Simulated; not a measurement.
**SiH₂O (triplet): correlated methods under varied settings at distance O1–H3 along a hydrogen transfer = 0.892 Å**

Aim: run SiH₂O (triplet) at one geometry under a spread of methods and options, and see what each costs and gives.

The runs use an electronic-structure code, Gaussian basis; the settings change from run to run.

16 further runs of the same task are left out: 8 for a known fault of the program, 8 that didn't finish.

### Step 1. What is computed

The geometry derives from fragments relaxed apart (PBE0/def2-TZVP) and kept rigid, so it is no stationary point. A hydrogen atom is moved between rigid fragments.

4 atoms, charge 0, spin multiplicity 3.

Atoms are counted from 1 here; the program's logs count them from 0.

Bond lengths: O1–H2 0.960 Å, O1–H3 0.892 Å. Angles: H2–O1–H3 105.1°.

Coordinates:

```xyz
4

O    -0.92667   -0.23164    0.00000
H    -1.17598    0.69493    0.00000
H    -0.03467   -0.23164    0.00000
Si    2.13733   -0.23164    0.00000
```

### Step 2. HF/cc-pVDZ

in.yaml reads:

```yaml
crystal:
  periodic: [false, false, false]
  atoms:
    - {symbol: O, position_ang: [-0.926673, -0.231644, 0.000000]}
    - {symbol: H, position_ang: [-1.175982, 0.694932, 0.000000]}
    - {symbol: H, position_ang: [-0.034673, -0.231644, 0.000000]}
    - {symbol: Si, position_ang: [2.137327, -0.231644, 0.000000]}
basis:
  gaussian: {orbitals: cc-pVDZ, fitting: {mean_field: def2-universal-jkfit}}
magnetization: {spin_polarized: false, initial_magnetization: 2}
hamiltonian: {xc: hf}
output: {orbitals: {seedname: orbitals}}
```

Run with:

```bash
> dft run in.yaml --threads 1 --pin off --events-out ev --progress --plain --max-ram 2393MiB
```

What it wrote:

```text
Functional definition: HF
  name "HF"
  cite "Fock, Z. Phys. 61, 126 (1930) doi:10.1007/BF01340294"
  parent pbe
  exchange = exact_x
  correlation = 0
241 factors; integrals over basis functions are off by at most 2.0e-1 eV
mean field evaluation 1: about -9925.7111 eV, gradient 3.2e1 eV
mean field evaluation 2: about -9927.5457 eV, gradient 2.0e1 eV
mean field evaluation 4: about -9928.2484 eV, gradient 3.1e-1 eV
mean field evaluation 8: about -9896.2309 eV, gradient 5.2e1 eV
mean field evaluation 16: about -9928.2540 eV, gradient 1.9e-3 eV
mean field evaluation 32: about -9928.2229 eV, gradient 1.0e0 eV
mean field evaluation 64: about -9928.2051 eV, gradient 3.1e-2 eV
mean field evaluation 96: about -9928.2501 eV, gradient 8.0e-3 eV
mean field evaluation 128: about -9928.2028 eV, gradient 1.6e-1 eV
mean field -9928.25400549 eV, -364.8566050896 hartree, gradient 1.1e-6 eV, S^2 2.000000; 4 other end points of the search recorded, 0 dependent functions left out
reference -9928.25400549 eV, -364.8566050896 hartree; 13, 11 occupied and 29, 31 virtual orbitals, 241 factors
Total energy: -9928.25400549 eV, -364.8566050896 hartree
```

It took 0.6 s on 1 thread of Arm Neoverse V1, shared host.

### Step 3. CCSD/cc-pVDZ

Edit in.yaml of step 2 so:

```diff
@@ -8,5 +8,6 @@
 basis:
-  gaussian: {orbitals: cc-pVDZ, fitting: {mean_field: def2-universal-jkfit}}
+  gaussian: {orbitals: cc-pVDZ, point_charges: [{charge: -0.50, position_ang: [4.823, -0.375, 0.683]}]}
 magnetization: {spin_polarized: false, initial_magnetization: 2}
-hamiltonian: {xc: hf}
-output: {orbitals: {seedname: orbitals}}
+hamiltonian: {xc: {name: PBE}}
+correlation: {method: ccsd, electrons: all}
+scf: {lower_state_search: light}
```

The command is unchanged.

What it wrote, shortened:

```text
Functional definition: PBE
  name "PBE"
  cite "Perdew, Burke & Ernzerhof, Phys. Rev. Lett. 77, 3865 (1996) doi:10.1103/PhysRevLett.77.3865"
  parent pbe
[...]
400 factors; integrals over basis functions are off by at most 1.5e-3 eV
[...]
mean field -9947.34656479 eV, -365.5582437022 hartree, gradient 1.2e-6 eV, S^2 2.000000; 6 other end points of the search recorded, 0 dependent functions left out
[...]
reference -9928.41003242 eV, -364.8623389735 hartree; 13, 11 occupied and 29, 31 virtual orbitals, 400 factors
second order -7.21228514 eV of doubles, -0.33790659 eV of singles
cycle   1  -7.84389072 eV  change   -3.0e-1 eV  update   6.6e-2
[...]
cycle  13  -8.11916247 eV  change    2.0e-6 eV  update   2.4e-5
Total energy: -9936.52919490 eV, -365.1607126910 hartree
```

Wall time 4.9 s (1 thread of Arm Neoverse V1, shared host).

From the report: correlation -8.1192 eV; T1 0.019; largest double amplitude 0.08. The orbitals are Kohn-Sham ones, so correlation energy and T1 don't compare with those on Hartree-Fock orbitals.

### Step 4. BCCD(T) on ROHF/STO-3G

in.yaml reads:

```yaml
crystal:
  periodic: [false, false, false]
  atoms:
    - {symbol: O, position_ang: [-0.926673, -0.231644, 0.000000]}
    - {symbol: H, position_ang: [-1.175982, 0.694932, 0.000000]}
    - {symbol: H, position_ang: [-0.034673, -0.231644, 0.000000]}
    - {symbol: Si, position_ang: [2.137327, -0.231644, 0.000000]}
basis:
  gaussian: {orbitals: STO-3G}
magnetization: {spin_polarized: false, initial_magnetization: 2}
correlation: {method: bccd_t, electrons: valence}
output: {forces: true}
```

The command is unchanged.

What it wrote, shortened:

```text
Functional definition: HF
  name "HF"
  cite "Fock, Z. Phys. 61, 126 (1930) doi:10.1007/BF01340294"
  parent pbe
[...]
183 factors; integrals over basis functions are off by at most 2.4e-5 eV
[...]
mean field -9807.45054425 eV, -360.4171597725 hartree, gradient 3.1e-9 eV, S^2 2.000000; 12 other end points of the search recorded, 0 dependent functions left out
[...]
determinant -9807.45054425 eV, -360.4171597725 hartree, with singles and doubles -9809.05629870 eV, -360.4761701599 hartree
determinant -9807.44534371 eV, -360.4169686560 hartree, with singles and doubles -9809.05178337 eV, -360.4760042247 hartree
determinant -9807.29007443 eV, -360.4112626154 hartree, with singles and doubles -9808.93145565 eV, -360.4715822625 hartree
determinant -9807.45054425 eV, -360.4171597725 hartree, with singles and doubles -9809.05630999 eV, -360.4761705749 hartree
[...]
reference -9807.45054425 eV, -360.4171597725 hartree; 7, 5 occupied and 3, 5 virtual orbitals, 183 factors
second order -1.10282747 eV of doubles, -0.00200013 eV of singles
cycle   1  -1.60591534 eV  change   -1.5e-4 eV  update   1.8e-3
[...]
cycle  19  -1.60524998 eV  change  -2.2e-11 eV  update   2.5e-9
perturbative correction -0.00352079 eV, -0.0001293867 hartree
[...]
the multipliers restart with 30 DIIS vectors
Total energy: -9809.05931502 eV, -360.4762810077 hartree
Atom 0 at    -0.926673    -0.231644     0.000000 Å, force    -9.596760    -3.925469     0.000000 eV/Å
Atom 1 at    -1.175982     0.694932     0.000000 Å, force    -0.244880     3.275315    -0.000000 eV/Å
Atom 2 at    -0.034673    -0.231644     0.000000 Å, force     9.234657     0.645675     0.000000 eV/Å
Atom 3 at     2.137327    -0.231644     0.000000 Å, force     0.606983     0.004479     0.000000 eV/Å
Dipole moment:     0.357591     0.246969    -0.000000 e Å
```

It took 1.8 s on 1 thread of Arm Neoverse V1, shared host.

From the report: correlation -1.6088 eV; largest double amplitude 0.12.

### Step 5. CASSCF(4,4)/cc-pVDZ

Edit in.yaml of step 4 so:

```diff
@@ -8,5 +8,5 @@
 basis:
-  gaussian: {orbitals: STO-3G}
+  gaussian: {orbitals: cc-pVDZ, point_charges: [{charge: -0.50, position_ang: [6.174, -0.575, -0.740]}]}
 magnetization: {spin_polarized: false, initial_magnetization: 2}
-correlation: {method: bccd_t, electrons: valence}
-output: {forces: true}
+correlation: {active_space: {window: {electrons: 4, orbitals: 4}, states: [{multiplicity: 3, weights: [1, 1]}]}}
+accuracy: high
```

Launched as before.

What it wrote:

```text
Functional definition: HF
  name "HF"
  cite "Fock, Z. Phys. 61, 126 (1930) doi:10.1007/BF01340294"
  parent pbe
  exchange = exact_x
  correlation = 0
815 factors; integrals over basis functions are off by at most 3.7e-9 eV
mean field evaluation 1: about -9925.5565 eV, gradient 3.3e1 eV
mean field evaluation 2: about -9925.5815 eV, gradient 3.3e1 eV
mean field evaluation 4: about -9928.2524 eV, gradient 1.9e0 eV
mean field evaluation 8: about -9928.2807 eV, gradient 1.4e-1 eV
mean field evaluation 16: about -9928.2742 eV, gradient 1.0e-1 eV
mean field evaluation 32: about -9928.4067 eV, gradient 5.9e-8 eV
mean field evaluation 64: about -9928.3969 eV, gradient 1.9e0 eV
mean field -9928.40672986 eV, -364.8622176066 hartree, gradient 5.9e-8 eV, S^2 2.000000; 8 other end points of the search recorded, 0 dependent functions left out
reference -9928.40672986 eV, -364.8622176066 hartree; 13, 11 occupied and 29, 31 virtual orbitals, 815 factors
state -9928.68926418 eV, -364.8726005515 hartree
state -9928.55169300 eV, -364.8675449036 hartree
Total energy: -9928.62047859 eV, -364.8700727275 hartree
```

Wall time 1.5 s (1 thread of Arm Neoverse V1, shared host).

From the report: 36 determinants; active occupations (of the averaged states) 1.96, 1.00, 0.52, 0.52.

### Step 6. CISDTQ/STO-3G

in.yaml reads:

```yaml
crystal:
  periodic: [false, false, false]
  atoms:
    - {symbol: O, position_ang: [-0.926673, -0.231644, 0.000000]}
    - {symbol: H, position_ang: [-1.175982, 0.694932, 0.000000]}
    - {symbol: H, position_ang: [-0.034673, -0.231644, 0.000000]}
    - {symbol: Si, position_ang: [2.137327, -0.231644, 0.000000]}
basis:
  gaussian: {orbitals: STO-3G}
magnetization: {spin_polarized: false, initial_magnetization: 2}
correlation: {active_space: {ras: {orbitals: [5, 2, 3], electrons: 12, max_holes: 4, max_particles: 4}, fixed_orbitals: true}}
```

Launched as before.

What it wrote:

```text
Functional definition: HF
  name "HF"
  cite "Fock, Z. Phys. 61, 126 (1930) doi:10.1007/BF01340294"
  parent pbe
  exchange = exact_x
  correlation = 0
183 factors; integrals over basis functions are off by at most 2.4e-5 eV
mean field evaluation 1: about -9806.1384 eV, gradient 1.8e1 eV
mean field evaluation 2: about -9806.1735 eV, gradient 1.9e1 eV
mean field evaluation 4: about -9807.4433 eV, gradient 4.2e-1 eV
mean field evaluation 8: about -9807.4453 eV, gradient 1.8e-4 eV
mean field evaluation 16: about -9807.4476 eV, gradient 1.0e-1 eV
mean field evaluation 32: about -9807.4453 eV, gradient 6.4e-3 eV
mean field evaluation 64: about -9807.3659 eV, gradient 8.8e-1 eV
mean field evaluation 96: about -9807.4505 eV, gradient 3.1e-9 eV
mean field -9807.45054425 eV, -360.4171597725 hartree, gradient 3.1e-9 eV, S^2 2.000000; 10 other end points of the search recorded, 0 dependent functions left out
reference -9807.45054425 eV, -360.4171597725 hartree; 13, 11 occupied and 3, 5 virtual orbitals, 183 factors
state -9809.06067339 eV, -360.4763309271 hartree
Total energy: -9809.06067339 eV, -360.4763309271 hartree
```

It took 0.54 s on 1 thread of Arm Neoverse V1, shared host.

From the report: 13,759 determinants.

### Step 7. CASSCF(6,4)/cc-pVDZ

Edit in.yaml of step 6 so:

```diff
@@ -8,4 +8,4 @@
 basis:
-  gaussian: {orbitals: STO-3G}
+  gaussian: {orbitals: cc-pVDZ}
 magnetization: {spin_polarized: false, initial_magnetization: 2}
-correlation: {active_space: {ras: {orbitals: [5, 2, 3], electrons: 12, max_holes: 4, max_particles: 4}, fixed_orbitals: true}}
+correlation: {active_space: {window: {electrons: 6, orbitals: 4}, states: [{multiplicity: 3, weights: [0.5, 1, 1, 1]}]}}
```

The command is unchanged.

What it wrote, shortened:

```text
Functional definition: HF
  name "HF"
  cite "Fock, Z. Phys. 61, 126 (1930) doi:10.1007/BF01340294"
  parent pbe
[...]
737 factors; integrals over basis functions are off by at most 1.4e-7 eV
[...]
mean field -9928.25494636 eV, -364.8566396657 hartree, gradient 2.9e-6 eV, S^2 2.000000; 9 other end points of the search recorded, 0 dependent functions left out
reference -9928.25494636 eV, -364.8566396657 hartree; 13, 11 occupied and 29, 31 virtual orbitals, 737 factors
state -9925.70363880 eV, -364.7628808422 hartree
state -9922.36332639 eV, -364.6401266253 hartree
state -9921.32744277 eV, -364.6020586045 hartree
state -9919.85790301 eV, -364.5480540146 hartree
[...]
Total energy: -9921.82871188 eV, -364.6204799044 hartree
```

Run time: 3.9 s. Hardware: 1 thread of Arm Neoverse V1, shared host.

From the report: 16 determinants; active occupations (of the averaged states) 1.72, 1.56, 1.43, 1.29.

### Step 8. CCSD(T) on ROHF/6-31G*

Edit in.yaml of step 7 so:

```diff
@@ -8,4 +8,5 @@
 basis:
-  gaussian: {orbitals: cc-pVDZ}
+  gaussian: {orbitals: "6-31G*"}
 magnetization: {spin_polarized: false, initial_magnetization: 2}
-correlation: {active_space: {window: {electrons: 6, orbitals: 4}, states: [{multiplicity: 3, weights: [0.5, 1, 1, 1]}]}}
+hamiltonian: {pseudopotentials: {relativity: scalar}}
+correlation: {method: ccsd_t, electrons: valence}
```

The command is unchanged.

What it wrote, shortened:

```text
Functional definition: HF
  name "HF"
  cite "Fock, Z. Phys. 61, 126 (1930) doi:10.1007/BF01340294"
  parent pbe
[...]
354 factors; integrals over basis functions are off by at most 6.7e-4 eV
[...]
mean field -9943.46300957 eV, -365.4155256804 hartree, gradient 1.3e-6 eV, S^2 2.000000; 11 other end points of the search recorded, 0 dependent functions left out
[...]
determinant -9943.46300957 eV, -365.4155256804 hartree, with singles and doubles -9950.42529589 eV, -365.6713849833 hartree
determinant -9943.46031941 eV, -365.4154268190 hartree, with singles and doubles -9950.43649490 eV, -365.6717965394 hartree
determinant -9943.40671161 eV, -365.4134567685 hartree, with singles and doubles -9950.38327176 eV, -365.6698406252 hartree
determinant -9943.46300957 eV, -365.4155256804 hartree, with singles and doubles -9950.42583175 eV, -365.6714046761 hartree
determinant -9943.46031941 eV, -365.4154268190 hartree, with singles and doubles -9950.43643879 eV, -365.6717944775 hartree
determinant -9943.40671161 eV, -365.4134567685 hartree, with singles and doubles -9950.38303974 eV, -365.6698320984 hartree
[...]
6 core orbitals not correlated: weight in the atoms' cores, before any rotation towards them, 1.000 or more for the frozen orbitals, at most 0.000 for the correlated occupied ones
reference -9943.46031941 eV, -365.4154268190 hartree; 7, 5 occupied and 25, 27 virtual orbitals, 354 factors
second order -6.24195417 eV of doubles, -0.05109558 eV of singles
cycle   1  -6.97611647 eV  change    2.9e-6 eV  update   2.4e-6
perturbative correction -0.08439984 eV, -0.0031016368 hartree
Total energy: -9950.52083572 eV, -365.6748960076 hartree
Relativity: scalar
```

Wall time 4.3 s (1 thread of Arm Neoverse V1, shared host).

From the report: correlation -7.0605 eV; T1 0.013; largest double amplitude 0.09.

### Step 9. CISD/def2-mTZVP

Edit in.yaml of step 8 so:

```diff
@@ -8,5 +8,5 @@
 basis:
-  gaussian: {orbitals: "6-31G*"}
+  gaussian: {orbitals: def2-mTZVP}
 magnetization: {spin_polarized: false, initial_magnetization: 2}
-hamiltonian: {pseudopotentials: {relativity: scalar}}
-correlation: {method: ccsd_t, electrons: valence}
+correlation: {active_space: {ras: {orbitals: [11, 2, 39], electrons: 24, max_holes: 2, max_particles: 2}, fixed_orbitals: true}}
+output: {forces: true}
```

The command is unchanged.

What it wrote, shortened:

```text
Functional definition: HF
  name "HF"
  cite "Fock, Z. Phys. 61, 126 (1930) doi:10.1007/BF01340294"
  parent pbe
[...]
465 factors; integrals over basis functions are off by at most 1.2e-3 eV
[...]
mean field -9928.89477295 eV, -364.8801528592 hartree, gradient 5.3e-6 eV, S^2 2.000000; 10 other end points of the search recorded, 0 dependent functions left out
reference -9928.89477295 eV, -364.8801528592 hartree; 13, 11 occupied and 39, 41 virtual orbitals, 465 factors
state -9937.18544459 eV, -365.1848294223 hartree
[...]
Total energy: -9937.18544459 eV, -365.1848294223 hartree
Atom 0 at    -0.926673    -0.231644     0.000000 Å, force    -5.302654    -0.062787     0.000000 eV/Å
Atom 1 at    -1.175982     0.694932     0.000000 Å, force    -0.098375     0.112478    -0.000000 eV/Å
Atom 2 at    -0.034673    -0.231644     0.000000 Å, force     4.444079    -0.041042    -0.000000 eV/Å
Atom 3 at     2.137327    -0.231644     0.000000 Å, force     0.956950    -0.008649     0.000000 eV/Å
Dipole moment:     0.285043     0.304965    -0.000000 e Å
```

Run time: 55 s. Hardware: 1 thread of Arm Neoverse V1, shared host; peak memory 0.41 GiB.

From the report: 829,338 determinants.

### Step 10. The runs in one table

Where basis and cores are those of an earlier UCCSDT(Q)/cc-pVDZ run (-9936.0461 eV), and the state is the same kind, the miss against it is given.

```tsv
level	correlated	functions	energy (eV)	from UCCSDT(Q) (meV)	time
HF/cc-pVDZ		42	-9928.2540	7792.1	0.6 s
CCSD/cc-pVDZ (beside a point charge, on PBE orbitals)	all	42	-9936.5292		4.9 s
BCCD(T) on ROHF/STO-3G	valence	16	-9809.0593		1.8 s
CASSCF(4,4)/cc-pVDZ (mean of several states, beside a point charge)		42	-9928.6205		1.5 s
CISDTQ/STO-3G	valence	16	-9809.0607		0.54 s
CASSCF(6,4)/cc-pVDZ (mean of several states)		42	-9921.8287		3.9 s
CCSD(T) on ROHF/6-31G* (relativity set)	valence	38	-9950.5208		4.3 s
CISD/def2-mTZVP	all	52	-9937.1854		55 s
```

### Step 11. Outcome

| quantity | value |
| --- | --- |
| runs | 8 |
| quickest | CISDTQ/STO-3G, 0.54 s |
| slowest | CISD/def2-mTZVP, 55 s |

Total energies in different bases, with other cores or another treatment of relativity can't be set against each other. CISD/def2-mTZVP took 102 times as long as CISDTQ/STO-3G; the jobs differ in more than the method. Hartree-Fock, CASSCF and CASCI lack dynamic correlation by design.
